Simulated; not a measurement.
1T (CdI2-type) ZrS2 was calculated with r²SCAN+rVV10 (PAW).

Run with plane-wave cutoff 500 eV, 12×12×6 k mesh (along the axes of the cell as run), gaussian smearing 0.02 eV, scalar-relativistic PAW data made under PBE.

Cell (relaxed at this level):

```
CELL_PARAMETERS angstrom
      1.83714    -3.18201     0.00000
      1.83714     3.18201     0.00000
      0.00000     0.00000     5.86014
ATOMIC_POSITIONS crystal
  Zr 0.00000 0.00000 0.00000
  S  0.33333 0.66667 0.24618
  S  0.66667 0.33333 0.75382
```

Problem. Estimate the band gap that the calculation returns.

Solution. 
* **band gap**: 1.17 eV (on the SCF k mesh)

Measured, for comparison: band gap 1.7 eV (temperature not stated, no zero-point or thermal correction, fundamental, indirect, our sources range from 1.68 to 1.78; as tabulated in Rybak et al. (2022), arXiv:2210.12074).

Spin–orbit coupling is not included.

Static lattice: no zero-point or thermal effects.

It cost very roughly 60 core-seconds of CPU time.
